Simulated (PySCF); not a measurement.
# [PH4]+ (phosphonium): MVS/jul-cc-pV(T+d)Z (sfX2C, density fitting with def2-universal-jkfit)

Aim: the electrostatic solvation energy at fixed shape (C-PCM, acetone) of [PH4]+ (phosphonium) at MVS/jul-cc-pV(T+d)Z (sfX2C, density fitting with def2-universal-jkfit), from 2 runs. Input form: a Python script.

Program for the calculation: PySCF 2.14.0.

4 further runs of the same task are left out: 4 set aside as unsound or not needed.

### 1 The system as given

[PH4]+ has 5 atoms, charge +1, and is taken as a singlet. SMILES: `[PH4+]`. Geometry: relaxed at GFN2-xTB.

Bond lengths: P1–H2 1.375 Å, P1–H3 1.375 Å, P1–H4 1.375 Å, P1–H5 1.375 Å. Angles: H2–P1–H3 109.5°, H2–P1–H4 109.5°, H2–P1–H5 109.5°, H3–P1–H4 109.5°, H3–P1–H5 109.5°, H4–P1–H5 109.5°.

### 2 Energy and forces at MVS/jul-cc-pV(T+d)Z (sfX2C, density fitting with def2-universal-jkfit)

Contents of calc.py:

```python
from pyscf import gto, dft

molecule = gto.Mole()
molecule.atom = [
    ('P', (-0.000020, -0.000000, 0.000050)),
    ('H', (1.357460, -0.061330, 0.210450)),
    ('H', (-0.617320, -1.016050, 0.691010)),
    ('H', (-0.261860, -0.133750, -1.343340)),
    ('H', (-0.478250, 1.211140, 0.441830)),
]
molecule.charge = 1
molecule.max_memory = 1860
molecule.verbose = 4
molecule.basis = 'jul-cc-pv(t+d)z'
molecule.symmetry = True
molecule.build()

ks = dft.RKS(molecule, xc='mvs')
ks = ks.sfx2c1e()
ks = ks.density_fit(auxbasis='def2-universal-jkfit')
ks.kernel()

etot = ks.e_tot
print('E = %.10f Eh' % etot)
grad = ks.nuc_grad_method().kernel()
```

Run with:

```sh
$ OMP_NUM_THREADS=1 python calc.py
```

Log:

```text
PySCF version 2.14.0

[INPUT] num. atoms = 5
[INPUT] num. electrons = 18
[INPUT] charge = 1
[INPUT] spin (= nelec alpha-beta = 2S) = 0
[INPUT] symmetry True subgroup None
[INPUT] Mole.unit = angstrom
[INPUT] Symbol           X                Y                Z      unit          X                Y                Z       unit  Magmom
[INPUT]  1 P     -0.000020000000   0.000000000000   0.000050000000 AA   -0.000037794522   0.000000000000   0.000094486306 Bohr   0.0
[INPUT]  2 H      1.357460000000  -0.061330000000   0.210450000000 AA    2.565227625052  -0.115896903220   0.397692862915 Bohr   0.0
[INPUT]  3 H     -0.617320000000  -1.016050000000   0.691010000000 AA   -1.166565731217  -1.920056228864   1.305819649336 Bohr   0.0
[INPUT]  4 H     -0.261860000000  -0.133750000000  -1.343340000000 AA   -0.494843682979  -0.252750869161  -2.538544692173 Bohr   0.0
[INPUT]  5 H     -0.478250000000   1.211140000000   0.441830000000 AA   -0.903761519073   2.288722898506   0.834937693617 Bohr   0.0

nuclear repulsion = 24.5037951548301
point group symmetry = C1
symmetry origin: [0. 0. 0.]
symmetry axis x: [1. 0. 0.]
symmetry axis y: [0. 1. 0.]
symmetry axis z: [0. 0. 1.]
num. orbitals of irrep A = 111
number of shells = 20
number of NR pGTOs = 144
number of NR cGTOs = 111
basis = jul-cc-pv(t+d)z
ecp = {}

******** <class 'pyscf.df.df_jk.DFsfX2C1eRKS'> ********
method = DFsfX2C1eRKS
initial guess = minao
damping factor = 0
level_shift factor = 0
DIIS = <class 'pyscf.scf.diis.CDIIS'>
diis_start_cycle = 1
diis_space = 8
diis_damp = 0
SCF conv_tol = 1e-09
SCF conv_tol_grad = None
SCF max_cycles = 50
direct_scf = False
XC library pyscf.dft.libxc version 7.0.0
    S. Lehtola, C. Steigemann, M. J.T. Oliveira, and M. A.L. Marques.,  SoftwareX 7, 1–5 (2018)
XC functionals = mvs
    J. Sun, J. P. Perdew, and A. Ruzsinszky.,  Proc. Natl. Acad. Sci. U. S. A. 112, 685-689 (2015)
    J. P. Perdew, A. Ruzsinszky, G. I. Csonka, L. A. Constantin, and J. Sun.,  Phys. Rev. Lett. 103, 026403 (2009)
radial grids:
    Treutler-Ahlrichs [JCP 102, 346 (1995); DOI:10.1063/1.469408] (M4) radial grids

becke partition: Becke, JCP 88, 2547 (1988); DOI:10.1063/1.454033
pruning grids: <function nwchem_prune>
grids dens level: 3
symmetrized grids: True
atomic radii adjust function: <function treutler_atomic_radii_adjust>
small_rho_cutoff = 0

******** <class 'pyscf.x2c.sfx2c1e.SpinFreeX2CHelper'> ********
approx = 1e
xuncontract = 1
Set gradient conv threshold to 3.16228e-05
Initial guess from minao.
tot grids = 58416
init E= -344.321143398191
  HOMO = -0.454557632332188  LUMO = -0.0186375328834082  gap/eV = 11.86199
cycle= 1 E= -344.132777132356  delta_E= 0.188  |g|= 0.141  |ddm|= 1.19
  HOMO = -0.70706245683774  LUMO = -0.253646875129107  gap/eV = 12.33807
cycle= 2 E= -344.138650886296  delta_E= -0.00587  |g|= 0.0891  |ddm|= 0.188
  HOMO = -0.684365847703875  LUMO = -0.232734563959968  gap/eV = 12.28951
cycle= 3 E= -344.140419942621  delta_E= -0.00177  |g|= 0.0127  |ddm|= 0.0628
  HOMO = -0.681017734023401  LUMO = -0.229231860303661  gap/eV = 12.29372
cycle= 4 E= -344.14045354232  delta_E= -3.36e-05  |g|= 0.000977  |ddm|= 0.0243
  HOMO = -0.681249903769452  LUMO = -0.229364097056977  gap/eV = 12.29644
cycle= 5 E= -344.140453901674  delta_E= -3.59e-07  |g|= 0.000192  |ddm|= 0.00497
  HOMO = -0.681198464836105  LUMO = -0.229312766151544  gap/eV = 12.29644
cycle= 6 E= -344.140453914129  delta_E= -1.25e-08  |g|= 4.19e-05  |ddm|= 0.000878
  HOMO = -0.681200894135581  LUMO = -0.229315470815299  gap/eV = 12.29643
cycle= 7 E= -344.140453914687  delta_E= -5.58e-10  |g|= 8.01e-06  |ddm|= 0.000216
  HOMO = -0.681200885700116  LUMO = -0.229315205884573  gap/eV = 12.29644
Extra cycle  E= -344.140453914694  delta_E= -6.54e-12  |g|= 6.21e-06  |ddm|= 1.35e-05
converged SCF energy = -344.140453914694
E = -344.1404539147 Eh

******** <class 'pyscf.df.grad.rks.Gradients'> for <class 'pyscf.df.df_jk.DFsfX2C1eRKS'> ********
unit = Eh/Bohr
grid_response = False
--------------- DFsfX2C1eRKS gradients ---------------
         x                y                z
0 P    -0.0002309762    -0.0001220064     0.0001491528
1 H    -0.0102162723     0.0004406719    -0.0016074111
2 H     0.0046125578     0.0075923214    -0.0052113344
3 H     0.0019980261     0.0010327153     0.0100469078
4 H     0.0035867949    -0.0091429351    -0.0032743124
----------------------------------------------
```

It took 13 s on 1 thread of Arm Neoverse V1, shared host; peak memory 0.86 GiB.

### 3 Energy and gradient at MVS/jul-cc-pV(T+d)Z (sfX2C, density fitting with def2-universal-jkfit, C-PCM acetone)

Contents of input.py:

```python
# phosphonium
import pyscf.grad
from pyscf import gto, dft, solvent

mol = gto.M(
    atom=[
    ('P', (-0.000020, -0.000000, 0.000050)),
    ('H', (1.357460, -0.061330, 0.210450)),
    ('H', (-0.617320, -1.016050, 0.691010)),
    ('H', (-0.261860, -0.133750, -1.343340)),
    ('H', (-0.478250, 1.211140, 0.441830)),
],
    basis='jul-cc-pv(t+d)z',
    max_memory=1860,
    symmetry=True,
    verbose=4,
    charge=1,
)

myscf = dft.RKS(mol, xc='mvs')
myscf = myscf.x2c()
myscf = myscf.density_fit(auxbasis='def2-universal-jkfit')
myscf = myscf.PCM()
myscf.with_solvent.method = 'C-PCM'
myscf.with_solvent.eps = 20.493  # acetone
myscf.kernel()

energy = myscf.e_tot
print('E = %.10f Eh' % energy)
grad = myscf.Gradients().kernel()
```

Run with:

```sh
$ OMP_NUM_THREADS=1 python input.py
```

Log:

```text
PySCF version 2.14.0

[INPUT] num. atoms = 5
[INPUT] num. electrons = 18
[INPUT] charge = 1
[INPUT] spin (= nelec alpha-beta = 2S) = 0
[INPUT] symmetry True subgroup None
[INPUT] Mole.unit = angstrom
[INPUT] Symbol           X                Y                Z      unit          X                Y                Z       unit  Magmom
[INPUT]  1 P     -0.000020000000   0.000000000000   0.000050000000 AA   -0.000037794522   0.000000000000   0.000094486306 Bohr   0.0
[INPUT]  2 H      1.357460000000  -0.061330000000   0.210450000000 AA    2.565227625052  -0.115896903220   0.397692862915 Bohr   0.0
[INPUT]  3 H     -0.617320000000  -1.016050000000   0.691010000000 AA   -1.166565731217  -1.920056228864   1.305819649336 Bohr   0.0
[INPUT]  4 H     -0.261860000000  -0.133750000000  -1.343340000000 AA   -0.494843682979  -0.252750869161  -2.538544692173 Bohr   0.0
[INPUT]  5 H     -0.478250000000   1.211140000000   0.441830000000 AA   -0.903761519073   2.288722898506   0.834937693617 Bohr   0.0

nuclear repulsion = 24.5037951548301
point group symmetry = C1
symmetry origin: [0. 0. 0.]
symmetry axis x: [1. 0. 0.]
symmetry axis y: [0. 1. 0.]
symmetry axis z: [0. 0. 1.]
num. orbitals of irrep A = 111
number of shells = 20
number of NR pGTOs = 144
number of NR cGTOs = 111
basis = jul-cc-pv(t+d)z
ecp = {}

******** <class 'pyscf.solvent._attach_solvent.PCMDFsfX2C1eRKS'> ********
method = PCMDFsfX2C1eRKS
initial guess = minao
damping factor = 0
level_shift factor = 0
DIIS = <class 'pyscf.scf.diis.CDIIS'>
diis_start_cycle = 1
diis_space = 8
diis_damp = 0
SCF conv_tol = 1e-09
SCF conv_tol_grad = None
SCF max_cycles = 50
direct_scf = False
XC library pyscf.dft.libxc version 7.0.0
    S. Lehtola, C. Steigemann, M. J.T. Oliveira, and M. A.L. Marques.,  SoftwareX 7, 1–5 (2018)
XC functionals = mvs
    J. Sun, J. P. Perdew, and A. Ruzsinszky.,  Proc. Natl. Acad. Sci. U. S. A. 112, 685-689 (2015)
    J. P. Perdew, A. Ruzsinszky, G. I. Csonka, L. A. Constantin, and J. Sun.,  Phys. Rev. Lett. 103, 026403 (2009)
radial grids:
    Treutler-Ahlrichs [JCP 102, 346 (1995); DOI:10.1063/1.469408] (M4) radial grids

becke partition: Becke, JCP 88, 2547 (1988); DOI:10.1063/1.454033
pruning grids: <function nwchem_prune>
grids dens level: 3
symmetrized grids: True
atomic radii adjust function: <function treutler_atomic_radii_adjust>
small_rho_cutoff = 0

******** <class 'pyscf.x2c.sfx2c1e.SpinFreeX2CHelper'> ********
approx = 1e
xuncontract = 1
******** <class 'pyscf.solvent.pcm.PCM'> (In testing) ********

WARN: PCM is an experimental feature. It is still in testing.
Features and APIs may be changed in the future.

lebedev_order = 29 (302 grids per sphere)
eps = 20.493
frozen = False
Set gradient conv threshold to 3.16228e-05
Initial guess from minao.
tot grids = 58416
PCM E_diel = -0.00032912457191402
Solvent Energy = -0.00032912457191402
init E= -344.321472522763
  HOMO = -0.444154967167528  LUMO = -0.00866526674537236  gap/eV = 11.85028
PCM E_diel = -0.113614551826694
Solvent Energy = -0.113614551826694
cycle= 1 E= -344.246286555449  delta_E= 0.0752  |g|= 0.134  |ddm|= 1.19
  HOMO = -0.482920762442274  LUMO = -0.032064125121606  gap/eV = 12.26843
PCM E_diel = -0.112203201907333
Solvent Energy = -0.112203201907333
cycle= 2 E= -344.251260469671  delta_E= -0.00497  |g|= 0.0819  |ddm|= 0.174
  HOMO = -0.46285979905045  LUMO = -0.013990971359402  gap/eV = 12.21434
PCM E_diel = -0.112491105157789
Solvent Energy = -0.112491105157789
cycle= 3 E= -344.252719080653  delta_E= -0.00146  |g|= 0.0115  |ddm|= 0.0559
  HOMO = -0.460252665374507  LUMO = -0.0111693629606143  gap/eV = 12.22018
PCM E_diel = -0.112440846450298
Solvent Energy = -0.112440846450298
cycle= 4 E= -344.252744804437  delta_E= -2.57e-05  |g|= 0.000829  |ddm|= 0.0147
  HOMO = -0.460462326231607  LUMO = -0.0112770478890071  gap/eV = 12.22295
PCM E_diel = -0.112433112264829
Solvent Energy = -0.112433112264829
cycle= 5 E= -344.252745034744  delta_E= -2.3e-07  |g|= 0.000157  |ddm|= 0.00272
  HOMO = -0.46041562315311  LUMO = -0.0112314608854378  gap/eV = 12.22292
PCM E_diel = -0.112433211197484
Solvent Energy = -0.112433211197484
cycle= 6 E= -344.252745043174  delta_E= -8.43e-09  |g|= 3.58e-05  |ddm|= 0.000572
  HOMO = -0.460417300549722  LUMO = -0.011232585853446  gap/eV = 12.22294
PCM E_diel = -0.112432923260341
Solvent Energy = -0.112432923260341
cycle= 7 E= -344.252745043557  delta_E= -3.82e-10  |g|= 1.92e-06  |ddm|= 0.000171
  HOMO = -0.460417016024213  LUMO = -0.0112324025804621  gap/eV = 12.22294
PCM E_diel = -0.112432923952807
Solvent Energy = -0.112432923952807
Extra cycle  E= -344.252745043558  delta_E= -1.14e-12  |g|= 1.07e-06  |ddm|= 1.19e-05
converged SCF energy = -344.252745043558
E = -344.2527450436 Eh

******** <class 'pyscf.solvent.grad.pcm.PCMGradients'> for <class 'pyscf.solvent._attach_solvent.PCMDFsfX2C1eRKS'> ********
unit = Eh/Bohr
grid_response = False
--------------- PCMDFsfX2C1eRKS (+PCM) gradients ---------------
         x                y                z
0 P    -0.0002267025    -0.0000808294     0.0001511704
1 H    -0.0080377198     0.0003726813    -0.0012779570
2 H     0.0036052666     0.0059556448    -0.0041030329
3 H     0.0016032728     0.0007810717     0.0079024316
4 H     0.0028074512    -0.0072299696    -0.0025711169
----------------------------------------------
```

Wall time 20 s (1 thread of Arm Neoverse V1, shared host); peak memory 0.91 GiB.

### 4 What came out

Level: MVS/jul-cc-pV(T+d)Z (sfX2C, density fitting with def2-universal-jkfit).

```
                                        quantity          value
                         gas phase: total energy  -344.14045 Eh
                          gas phase: HOMO energy      -18.54 eV
                          gas phase: LUMO energy       -6.24 eV
                        gas phase: HOMO–LUMO gap       12.30 eV
             gas phase: largest force on an atom     0.532 eV/Å
                    C-PCM, acetone: total energy  -344.25275 Eh
                     C-PCM, acetone: HOMO energy      -12.53 eV
                     C-PCM, acetone: LUMO energy       -0.31 eV
                   C-PCM, acetone: HOMO–LUMO gap       12.22 eV
      C-PCM, acetone: solvent term in the energy  -295.2 kJ/mol
        C-PCM, acetone: largest force on an atom     0.420 eV/Å
energy change from gas to solvent at fixed shape      -3.056 eV
```

In words: The solvent model (C-PCM, acetone) lowers the energy by 3.06 eV (−70 kcal/mol) at the same shape. It holds the electrostatic part alone, without cavity or dispersion terms. The largest force (C-PCM, acetone) is 0.42 eV/Å: the shape isn't a stationary point for this species at this level. The largest force (gas phase) is 0.53 eV/Å: the shape isn't a stationary point for this species at this level. Mulliken charges (C-PCM, acetone) run from +0.16 on H5 to +0.35 on P1.
